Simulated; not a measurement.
# BC+ (singlet): one geometry, many settings at distance B1–C2 = 1.685 Å

Aim: run BC+ (singlet) at one geometry under a spread of methods and options, and see what each costs and gives.

Computed with an electronic-structure code, Gaussian basis. Level: the settings change from run to run.

18 further runs of the same task are left out: 1 for a known fault of the program, 1 for a mislabelled method, 14 that didn't finish, 2 set aside as unsound or not needed.

**1. The geometry**

The geometry derives from a PBE0/def2-TZVP stationary point (not a proven minimum). One bond is set to the value named and the two fragments are kept rigid.

2 atoms, charge 1, spin multiplicity 1.

Atoms are counted from 1 here; the program's logs count them from 0.

Bond lengths: B1–C2 1.685 Å.

**2. CCSD on RHF/cc-pVDZ**

The input, in.yaml:

```yaml
crystal:
  periodic: [false, false, false]
  atoms:
    - {symbol: B, position_ang: [0.000000, 0.000000, 0.000000]}
    - {symbol: C, position_ang: [0.000000, 0.000000, 1.685000]}
basis:
  gaussian: {orbitals: cc-pVDZ}
total_charge: 1
magnetization: {spin_polarized: false}
correlation: {method: ccsd, electrons: outside_noble_gas}
scf: {omitted_lower_state_checks: [cluster_reference]}
```

Run with:

```sh
> dft run in.yaml --threads 1 --pin off --events-out ev --progress --plain --max-ram 2393MiB
```

The program printed (excerpt; [...] marks lines left out):

```text
Functional definition: HF
  name "HF"
  cite "Fock, Z. Phys. 61, 126 (1930) doi:10.1007/BF01340294"
  parent pbe
[...]
268 factors; integrals over basis functions are off by at most 9.9e-4 eV
[...]
mean field -1683.49514094 eV, -61.8673053155 hartree, gradient 3.3e-6 eV, S^2 0.000000; 11 other end points of the search recorded, 0 dependent functions left out; unrestricted orbitals would lower it
2 core orbitals not correlated: weight in the atoms' cores, before any rotation towards them, 1.000 or more for the frozen orbitals, at most 0.000 for the correlated occupied ones
reference -1683.49514094 eV, -61.8673053155 hartree; 3, 3 occupied and 23, 23 virtual orbitals, 268 factors
second order -3.27233972 eV of doubles, -0.00000000 eV of singles
cycle   1  -4.05961021 eV  change   -7.9e-1 eV  update   1.2e-1
[...]
cycle  33  -5.13645677 eV  change   -1.3e-7 eV  update   8.0e-7
WARN: the results are in doubt because among natural orbitals full CI differs from the method by -0.256 eV
Total energy: -1688.63159771 eV, -62.0560666203 hartree
In doubt: among natural orbitals full CI differs from the method by -0.256 eV
Checks for a lower state left out: cluster_reference
```

It took 0.27 s on 1 thread of Arm Neoverse V2, shared host.

From the report: correlation -5.1365 eV; T1 0.343; largest double amplitude 0.52. Mind the lines of doubt at the end of the log.

**3. BCCD(T)/aug-cc-pVDZ**

The input, in.yaml:

```yaml
crystal:
  periodic: [false, false, false]
  atoms:
    - {symbol: B, position_ang: [0.000000, 0.000000, 0.000000]}
    - {symbol: C, position_ang: [0.000000, 0.000000, 1.685000]}
basis:
  gaussian: {orbitals: aug-cc-pVDZ}
total_charge: 1
magnetization: {spin_polarized: false}
hamiltonian: {xc: {name: r2SCAN}, pseudopotentials: {relativity: scalar}}
correlation: {method: bccd_t, electrons: outside_noble_gas}
scf: {lower_state_search: off}
```

The command is unchanged.

The program printed (excerpt; [...] marks lines left out):

```text
Functional definition: r2SCAN
  name "r2SCAN"
  cite "Furness, Kaplan, Ning, Perdew & Sun, J. Phys. Chem. Lett. 11, 8208 (2020) doi:10.1021/acs.jpclett.0c02405"
  cite "Furness, Kaplan, Ning, Perdew & Sun, J. Phys. Chem. Lett. 11, 9248 (2020) doi:10.1021/acs.jpclett.0c03077"
  parent r2scan
[...]
470 factors; integrals over basis functions are off by at most 7.8e-4 eV
[...]
mean field -1692.18035251 eV, -62.1864809539 hartree, gradient 8.9e-7 eV, S^2 0.000000; 0 other end points of the search recorded, 0 dependent functions left out
2 core orbitals not correlated: weight in the atoms' cores, before any rotation towards them, 1.000 or more for the frozen orbitals, at most 0.000 for the correlated occupied ones
reference -1683.06070629 eV, -61.8513401367 hartree; 3, 3 occupied and 41, 41 virtual orbitals, 470 factors
second order -5.48021593 eV of doubles, -0.26176845 eV of singles
cycle   1  -5.35863910 eV  change    3.8e-1 eV  update   1.6e-1
[...]
cycle  19  -6.12847998 eV  change   -1.7e-6 eV  update   2.6e-6
perturbative correction -0.51022963 eV, -0.0187505931 hartree
Total energy: -1689.69941590 eV, -62.0953082149 hartree
Relativity: scalar
Checks for a lower state left out: stability, starts, cluster_reference, orbital_swaps, neighbouring_geometries, increment
```

It took 1.1 s on 1 thread of Arm Neoverse V2, shared host.

From the report: correlation -6.6387 eV; largest double amplitude 0.24.

**4. CISDT/6-31G**

The input, in.yaml:

```yaml
crystal:
  periodic: [false, false, false]
  atoms:
    - {symbol: B, position_ang: [0.000000, 0.000000, 0.000000]}
    - {symbol: C, position_ang: [0.000000, 0.000000, 1.685000]}
basis:
  gaussian: {orbitals: 6-31G}
total_charge: 1
correlation: {active_space: {ras: {orbitals: [3, 0, 13], electrons: 6, max_holes: 3, max_particles: 3}, fixed_orbitals: true}}
accuracy: high
output: {forces: true}
```

Same command.

The program printed (excerpt; [...] marks lines left out):

```text
Functional definition: HF
  name "HF"
  cite "Fock, Z. Phys. 61, 126 (1930) doi:10.1007/BF01340294"
  parent pbe
[...]
417 factors; integrals over basis functions are off by at most 2.6e-9 eV
[...]
mean field -1682.75101186 eV, -61.8399590763 hartree, gradient 2.4e-8 eV, S^2 0.000000; 11 other end points of the search recorded, 0 dependent functions left out
reference -1682.75101186 eV, -61.8399590763 hartree; 5, 5 occupied and 13, 13 virtual orbitals, 417 factors
state -1687.13752853 eV, -62.0011605906 hartree
[...]
Total energy: -1687.13752853 eV, -62.0011605906 hartree
Atom 0 at     0.000000     0.000000     0.000000 Å, force     0.000000    -0.000000     0.840058 eV/Å
Atom 1 at     0.000000     0.000000     1.685000 Å, force    -0.000000     0.000000    -0.840058 eV/Å
Dipole moment:    -0.150823     0.000000    -0.449926 e Å
```

Wall time 0.51 s (1 thread of Arm Neoverse V2, shared host).

From the report: 10,040 determinants.

**5. BCCD(T)/6-31G***

The input, in.yaml:

```yaml
crystal:
  periodic: [false, false, false]
  atoms:
    - {symbol: B, position_ang: [0.000000, 0.000000, 0.000000]}
    - {symbol: C, position_ang: [0.000000, 0.000000, 1.685000]}
basis:
  gaussian: {orbitals: "6-31G*"}
total_charge: 1
magnetization: {spin_polarized: true, initial_magnetization: 0}
hamiltonian: {xc: {name: r2SCAN}}
correlation: {method: bccd_t, electrons: valence}
```

The command is unchanged.

The program printed (excerpt; [...] marks lines left out):

```text
Functional definition: r2SCAN
  name "r2SCAN"
  cite "Furness, Kaplan, Ning, Perdew & Sun, J. Phys. Chem. Lett. 11, 8208 (2020) doi:10.1021/acs.jpclett.0c02405"
  cite "Furness, Kaplan, Ning, Perdew & Sun, J. Phys. Chem. Lett. 11, 9248 (2020) doi:10.1021/acs.jpclett.0c03077"
  parent r2scan
[...]
285 factors; integrals over basis functions are off by at most 9.7e-4 eV
[...]
mean field -1692.97142909 eV, -62.2155524817 hartree, gradient 2.7e-6 eV, S^2 1.526962; 17 other end points of the search recorded, 0 dependent functions left out
2 core orbitals not correlated: weight in the atoms' cores, before any rotation towards them, 1.000 or more for the frozen orbitals, at most 0.000 for the correlated occupied ones
reference -1685.14647802 eV, -61.9279908340 hartree; 3, 3 occupied and 25, 25 virtual orbitals, 285 factors
second order -2.99880080 eV of doubles, -0.23636635 eV of singles
cycle   1  -3.49836977 eV  change   -2.6e-1 eV  update   8.4e-2
[...]
cycle  35  -4.01190186 eV  change    5.4e-6 eV  update   4.9e-6
perturbative correction -0.24726889 eV, -0.0090869640 hartree
WARN: the results are in doubt because among natural orbitals full CI differs from the method by +0.544 eV
Total energy: -1689.40564877 eV, -62.0845124720 hartree
In doubt: among natural orbitals full CI differs from the method by +0.544 eV
```

Run time: 9.5 s. Hardware: 1 thread of Arm Neoverse V2, shared host.

From the report: ⟨S²⟩ of the determinant 1.527 (pure singlet: 0.00); correlation -4.2592 eV; largest double amplitude 0.14. The determinant is far from a pure spin state, so its energy mixes those of several spin states (harmless only where they are near-degenerate, as at dissociation). The program marks this result as in doubt; its last lines say why.

**6. CCSDT(Q)/B on UHF/cc-pVDZ**

The input, in.yaml:

```yaml
crystal:
  periodic: [false, false, false]
  atoms:
    - {symbol: B, position_ang: [0.000000, 0.000000, 0.000000]}
    - {symbol: C, position_ang: [0.000000, 0.000000, 1.685000]}
basis:
  gaussian: {orbitals: cc-pVDZ}
total_charge: 1
magnetization: {spin_polarized: true, initial_magnetization: 0}
hamiltonian: {pseudopotentials: {relativity: none}}
correlation: {method: ccsdt_q_b, electrons: all}
scf: {lower_state_search: off}
```

Launched as before.

The program printed (excerpt; [...] marks lines left out):

```text
Functional definition: HF
  name "HF"
  cite "Fock, Z. Phys. 61, 126 (1930) doi:10.1007/BF01340294"
  parent pbe
[...]
494 factors; integrals over basis functions are off by at most 2.2e-7 eV
[...]
mean field -1682.87268155 eV, -61.8444303548 hartree, gradient 5.0e-6 eV, S^2 0.000000; 0 other end points of the search recorded, 0 dependent functions left out
reference -1682.87268155 eV, -61.8444303548 hartree; 5, 5 occupied and 23, 23 virtual orbitals, 494 factors
second order -4.53247288 eV of doubles, -0.00000000 eV of singles
cycle   1  -4.99439792 eV  change   -4.6e-1 eV  update   1.6e-1
[...]
cycle   2  -6.30769392 eV  change   -9.9e-8 eV  update   1.4e-7
perturbative correction -0.09351178 eV, -0.0034364945 hartree
Total energy: -1689.27388724 eV, -62.0796703252 hartree
Checks for a lower state left out: stability, starts, cluster_reference, orbital_swaps, neighbouring_geometries, increment
```

It took 22 s on 1 thread of Arm Neoverse V2, shared host; peak memory 0.44 GiB.

From the report: ⟨S²⟩ of the determinant 0.000 (pure singlet: 0.00); correlation -6.4012 eV; T1 0.050; largest double amplitude 0.38.

**7. All runs side by side**

Where basis and cores are those of an earlier FCI/cc-pVDZ run (-1689.2751 eV), and the state is the same kind, the miss against it is given. † marks a result that the program doubts.

| level | correlated | functions | energy (eV) | from FCI (meV) | time |
| --- | --- | --- | --- | --- | --- |
| CCSD on RHF/cc-pVDZ † | outside noble gas | 28 | -1688.6316 | 643.5 | 0.27 s |
| BCCD(T)/aug-cc-pVDZ (on r2SCAN orbitals, relativity set) | outside noble gas | 46 | -1689.6994 |  | 1.1 s |
| CISDT/6-31G | outside noble gas | 18 | -1687.1375 |  | 0.51 s |
| BCCD(T)/6-31G* (on r2SCAN orbitals) † | valence | 30 | -1689.4056 |  | 9.5 s |
| CCSDT(Q)/B on UHF/cc-pVDZ | all | 28 | -1689.2739 |  | 22 s |

**8. Results**

| quantity | value |
| --- | --- |
| runs | 5 |
| quickest | CCSD on RHF/cc-pVDZ †, 0.27 s |
| slowest | CCSDT(Q)/B on UHF/cc-pVDZ, 22 s |

Total energies in different bases, with other cores or another treatment of relativity can't be set against each other. CCSDT(Q)/B on UHF/cc-pVDZ took 80 times as long as CCSD on RHF/cc-pVDZ †; the jobs differ in more than the method.
